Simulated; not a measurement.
# C₄H₃F: single points with varied inputs, part 2 of 2

Gaussian basis; the settings change from run to run. Earlier steps stand in the parts before.

### 7 wB97/cc-pVTZ

Options: atoms shaken by 0.15 Å, high accuracy.

in.yaml reads:

```yaml
crystal:
  periodic: [false, false, false]
  atoms:
    - {symbol: C, position_ang: [-0.138860, 2.136744, 0.081085]}
    - {symbol: C, position_ang: [0.078201, 0.517992, -0.267954]}
    - {symbol: C, position_ang: [0.191403, -0.603149, -0.193127]}
    - {symbol: C, position_ang: [-0.193312, -1.583878, 0.015706]}
    - {symbol: F, position_ang: [1.133103, -2.757739, -0.889806]}
    - {symbol: H, position_ang: [-0.830633, 2.648415, 0.466044]}
    - {symbol: H, position_ang: [0.724725, 2.476983, -0.325635]}
    - {symbol: H, position_ang: [-0.721782, -2.495992, 0.566648]}
basis:
  gaussian: {orbitals: cc-pVTZ}
hamiltonian: {xc: {name: wB97}}
accuracy: high
```

Started as:

```console
$ dft run in.yaml --threads 2 --pin off --events-out ev --progress --plain --max-ram 4352MiB
```

Output:

```text
Functional definition: wB97
  name "wB97"
  cite "Chai & Head-Gordon, J. Chem. Phys. 128, 084106 (2008) doi:10.1063/1.2834918"
  cite "Becke, J. Chem. Phys. 107, 8554 (1997) doi:10.1063/1.475007"
  parameter omega = 0.4/bohr
  parameter cx1 = 1.13116
  parameter cx2 = -2.74915
  parameter cx3 = 12.0900
  parameter cx4 = -5.71642
  parameter css1 = -2.55352
  parameter css2 = 11.8926
  parameter css3 = -26.9452
  parameter css4 = 17.0927
  parameter cos1 = 3.99051
  parameter cos2 = -17.0066
  parameter cos3 = 1.07292
  parameter cos4 = 8.88211
  # The coefficients of nought are those of the uniform gas.
  exchange = spin_sum(e_x_unif_sr(omega)*poly(b97_u_x, 1, cx1, cx2, cx3, cx4)) + exact_x_lr(omega)
  correlation = spin_sum(e_c_pw_same_spin*poly(b97_u_same, 1, css1, css2, css3, css4))
      + integral(e_c_pw_opposite_spin*poly(b97_u_opposite, 1, cos1, cos2, cos3, cos4))
3192 factors; integrals over basis functions are off by at most 8.3e-9 eV
619 factors; integrals over basis functions are off by at most 2.3e-9 eV
mean field evaluation 1: about -6896.1902 eV, gradient 5.4e1 eV
mean field evaluation 2: about -6886.8167 eV, gradient 9.6e1 eV
mean field evaluation 4: about -6901.4517 eV, gradient 4.8e0 eV
mean field evaluation 8: about -6901.5147 eV, gradient 1.1e0 eV
mean field evaluation 16: about -6901.5211 eV, gradient 2.2e-3 eV
mean field evaluation 32: about -6901.5211 eV, gradient 3.8e-8 eV
mean field -6901.52114553 eV, -253.6262240792 hartree, gradient 3.8e-8 eV, S^2 0.000000; 0 other end points of the search recorded, 0 dependent functions left out
reference -6901.52114468 eV, -253.6262240480 hartree; 18, 18 occupied and 174, 174 virtual orbitals, 3192 factors
Total energy: -6901.52114468 eV, -253.6262240480 hartree
```

Run time: 25 s. Hardware: 2 threads of Arm Neoverse V2, shared host; peak memory 1 GiB.

### 8 PBE/def2-TZVPD

Options: charge +1, multiplicity 2, density fitting with def2-universal-jkfit, finite nuclei, D3(BJ) dispersion, high accuracy.

in.yaml reads:

```yaml
crystal:
  periodic: [false, false, false]
  atoms:
    - {symbol: C, position_ang: [-0.033029, 1.959103, 0.063740]}
    - {symbol: C, position_ang: [-0.009006, 0.651871, 0.019594]}
    - {symbol: C, position_ang: [0.021116, -0.610242, -0.026681]}
    - {symbol: C, position_ang: [0.002260, -1.917548, -0.046630]}
    - {symbol: F, position_ang: [0.979788, -2.638815, -0.603625]}
    - {symbol: H, position_ang: [-0.856147, 2.487684, 0.531684]}
    - {symbol: H, position_ang: [0.770271, 2.546593, -0.366848]}
    - {symbol: H, position_ang: [-0.783055, -2.535748, 0.373066]}
basis:
  gaussian: {orbitals: def2-TZVPD, fitting: {mean_field: def2-universal-jkfit}, nuclear_model: gaussian}
total_charge: 1
magnetization: {spin_polarized: true, initial_magnetization: 1}
hamiltonian: {xc: {name: PBE}, dispersion: d3bj}
accuracy: high
output: {forces: true}
```

Same command.

Output:

```text
Functional definition: PBE
  name "PBE"
  cite "Perdew, Burke & Ernzerhof, Phys. Rev. Lett. 77, 3865 (1996) doi:10.1103/PhysRevLett.77.3865"
  parent pbe
  parameter kappa = 0.804
  parameter beta = 0.06672455060314922
  exchange = pbe_x(kappa = kappa, mu = beta*pi^2/3)
  correlation = pbe_c(beta = beta)
431 factors; integrals over basis functions are off by at most 1.6e0 eV
mean field evaluation 1: about -6885.7520 eV, gradient 5.0e1 eV
mean field evaluation 2: about -6877.5054 eV, gradient 6.6e1 eV
mean field evaluation 4: about -6895.5655 eV, gradient 1.3e1 eV
mean field evaluation 8: about -6896.4898 eV, gradient 2.1e-1 eV
mean field evaluation 16: about -6896.4877 eV, gradient 2.4e-4 eV
mean field evaluation 32: about -6895.3088 eV, gradient 8.2e-1 eV
mean field -6896.48769000 eV, -253.4412480004 hartree, gradient 3.1e-8 eV, S^2 0.757513; 1 other end points of the search recorded, 0 dependent functions left out
the calculation of the forces begins
reference -6896.48769460 eV, -253.4412481693 hartree; 18, 17 occupied and 197, 198 virtual orbitals, 431 factors
Total energy: -6896.61555934 eV, -253.4459471119 hartree
Atom 0 at    -0.033029     1.959103     0.063740 Å, force    -0.043159     1.831596     0.067058 eV/Å
Atom 1 at    -0.009006     0.651871     0.019594 Å, force     0.069091    -3.421279    -0.118749 eV/Å
Atom 2 at     0.021116    -0.610242    -0.026681 Å, force     0.240232     4.064381    -0.037696 eV/Å
Atom 3 at     0.002260    -1.917548    -0.046630 Å, force     0.892756    -3.549828    -0.575990 eV/Å
Atom 4 at     0.979788    -2.638815    -0.603625 Å, force    -0.842896     0.878787     0.486469 eV/Å
Atom 5 at    -0.856147     2.487684     0.531684 Å, force    -0.311199     0.227799     0.177835 eV/Å
Atom 6 at     0.770271     2.546593    -0.366848 Å, force     0.307182     0.248989    -0.164479 eV/Å
Atom 7 at    -0.783055    -2.535748     0.373066 Å, force    -0.312007    -0.280444     0.165553 eV/Å
Dipole moment:    -0.356919     0.680705     0.213253 e Å
```

Wall time 11 s (2 threads of Arm Neoverse V2, shared host).

Largest force 4.072 eV/Å, ⟨S²⟩ 0.758.

### 9 B97M-V/cc-pVTZ

This run has multiplicity 3.

in.yaml, as its differences from that of step 8:

```diff
@@ -12,7 +12,5 @@
 basis:
-  gaussian: {orbitals: def2-TZVPD, fitting: {mean_field: def2-universal-jkfit}, nuclear_model: gaussian}
-total_charge: 1
-magnetization: {spin_polarized: true, initial_magnetization: 1}
-hamiltonian: {xc: {name: PBE}, dispersion: d3bj}
-accuracy: high
+  gaussian: {orbitals: cc-pVTZ}
+magnetization: {spin_polarized: true, initial_magnetization: 2}
+hamiltonian: {xc: {name: B97M-V}}
 output: {forces: true}
```

The command is unchanged.

Output:

```text
Functional definition: B97M-V
  name "B97M-V"
  cite "Mardirossian & Head-Gordon, J. Chem. Phys. 142, 074111 (2015) doi:10.1063/1.4907719"
  cite "Becke, J. Chem. Phys. 107, 8554 (1997) doi:10.1063/1.475007"
  cite "Vydrov & Van Voorhis, J. Chem. Phys. 133, 244103 (2010) doi:10.1063/1.3521275"
  # Of w^i u^j: cxij and so on, Table III.
  parameter cx00 = 1.000
  parameter cx01 = 1.308
  parameter cx02 = 1.901
  parameter cx10 = 0.416
  parameter cx11 = 3.070
  parameter css00 = 1.000
  parameter css02 = -1.855
  parameter css10 = -5.668
  parameter css32 = -20.497
  parameter css42 = -20.364
  parameter cos00 = 1.000
  parameter cos01 = 1.573
  parameter cos03 = -6.298
  parameter cos10 = 2.535
  parameter cos32 = -6.427
  parameter b = 6.0
  parameter c = 0.01
  gx(w, u) = cx00 + cx01*u + cx02*u^2 + (cx10 + cx11*u)*w
  gss(w, u) = css00 + css02*u^2 + css10*w + (css32*w^3 + css42*w^4)*u^2
  gos(w, u) = cos00 + cos01*u + cos03*u^3 + cos10*w + cos32*w^3*u^2
  exchange = spin_sum(e_x_unif_s*gx(b97_w, b97_u_x))
  correlation = spin_sum(e_c_pw_mod_same_spin*gss(b97_w, b97_u_same))
      + integral(e_c_pw_mod_opposite_spin*gos(b97_w_opposite, b97_u_opposite)) + vv10(b, c)
982 factors; their error is unknown
mean field evaluation 1: about -6902.6605 eV, gradient 3.6e1 eV
mean field evaluation 2: about -6894.9947 eV, gradient 5.0e1 eV
mean field evaluation 4: about -6909.2597 eV, gradient 8.1e0 eV
mean field evaluation 8: about -6909.5702 eV, gradient 1.3e-1 eV
mean field evaluation 16: about -6909.5452 eV, gradient 3.2e-3 eV
mean field -6909.54515911 eV, -253.9211011394 hartree, gradient 2.1e-5 eV, S^2 2.007942; 0 other end points of the search recorded, 0 dependent functions left out
the calculation of the forces begins
reference -6909.54520770 eV, -253.9211029249 hartree; 19, 17 occupied and 173, 175 virtual orbitals, 982 factors
Total energy: -6909.54520770 eV, -253.9211029249 hartree
Atom 0 at    -0.033029     1.959103     0.063740 Å, force    -0.101282     4.877847     0.170913 eV/Å
Atom 1 at    -0.009006     0.651871     0.019594 Å, force     0.206835    -8.614186    -0.316941 eV/Å
Atom 2 at     0.021116    -0.610242    -0.026681 Å, force     0.245054     8.817490     0.071206 eV/Å
Atom 3 at     0.002260    -1.917548    -0.046630 Å, force    -0.907253    -5.189210     0.379738 eV/Å
Atom 4 at     0.979788    -2.638815    -0.603625 Å, force     0.276696     0.099696    -0.149358 eV/Å
Atom 5 at    -0.856147     2.487684     0.531684 Å, force     0.254536    -0.044336    -0.140736 eV/Å
Atom 6 at     0.770271     2.546593    -0.366848 Å, force    -0.252049    -0.065102     0.136689 eV/Å
Atom 7 at    -0.783055    -2.535748     0.373066 Å, force     0.277463     0.117803    -0.151511 eV/Å
Dipole moment:    -0.185969     0.202369     0.107623 e Å
```

Run time: 17 s. Hardware: 2 threads of Arm Neoverse V2, shared host.

Largest force 8.821 eV/Å, dipole 1.42 D, ⟨S²⟩ 2.008.

### 10 PBE/def2-mTZVP

Set apart from the defaults: multiplicity 3, a point charge of 2.00 e beside it.

in.yaml, as its differences from that of step 9:

```diff
@@ -12,5 +12,4 @@
 basis:
-  gaussian: {orbitals: cc-pVTZ}
+  gaussian: {orbitals: def2-mTZVP, point_charges: [{charge: 2.00, position_ang: [5.054, -0.449, -0.168]}]}
 magnetization: {spin_polarized: true, initial_magnetization: 2}
-hamiltonian: {xc: {name: B97M-V}}
-output: {forces: true}
+hamiltonian: {xc: {name: PBE}}
```

Same command.

Output:

```text
Functional definition: PBE
  name "PBE"
  cite "Perdew, Burke & Ernzerhof, Phys. Rev. Lett. 77, 3865 (1996) doi:10.1103/PhysRevLett.77.3865"
  parent pbe
  parameter kappa = 0.804
  parameter beta = 0.06672455060314922
  exchange = pbe_x(kappa = kappa, mu = beta*pi^2/3)
  correlation = pbe_c(beta = beta)
1011 factors; their error is unknown
mean field evaluation 1: about -6892.9013 eV, gradient 4.4e1 eV
mean field evaluation 2: about -6879.6890 eV, gradient 6.3e1 eV
mean field evaluation 4: about -6901.9933 eV, gradient 1.3e1 eV
mean field evaluation 8: about -6902.7592 eV, gradient 1.5e-1 eV
mean field evaluation 16: about -6902.7229 eV, gradient 1.7e-3 eV
mean field -6902.72286926 eV, -253.6703866118 hartree, gradient 7.1e-5 eV, S^2 2.004723; 2 other end points of the search recorded, 0 dependent functions left out
reference -6902.72290575 eV, -253.6703879527 hartree; 19, 17 occupied and 85, 87 virtual orbitals, 1011 factors
Total energy: -6902.72290575 eV, -253.6703879527 hartree
```

Wall time 2.4 s (2 threads of Arm Neoverse V2, shared host).

⟨S²⟩ 2.005.

### 11 All runs side by side

```csv
level,charge,multiplicity,geometry,functions,energy (eV),time
BHLYP/def2-TZVPP,1,2,"scaled, point charge",197,-6891.809,28 s
PBEsol/pcseg-2,-1,2,scaled,192,-6879.153,5.5 s
r2SCAN50/def2-TZVPD,1,2,relaxed,215,-6902.492,30 s
revPBE0/def2-SVPD,-1,2,relaxed,127,-6906.177,4.2 s
revPBE0/cc-pVTZ,0,1,relaxed,192,-6909.862,2.2 s
wB97/cc-pVTZ,0,1,shaken,192,-6901.521,25 s
PBE/def2-TZVPD,1,2,relaxed,215,-6896.616,11 s
B97M-V/cc-pVTZ,0,3,relaxed,192,-6909.545,17 s
PBE/def2-mTZVP,0,3,"relaxed, point charge",104,-6902.723,2.4 s
```

### 12 Summary of results

The summary covers parts 1 to 2.

| quantity | value |
| --- | --- |
| runs | 9 |
| quickest | revPBE0/cc-pVTZ, 2.2 s |
| slowest | r2SCAN50/def2-TZVPD, 30 s |

The runs differ in state or geometry as well as level, so their energies can't be set against each other. r2SCAN50/def2-TZVPD took 13 times as long as revPBE0/cc-pVTZ. The jobs differ in tasks and options as well as level.
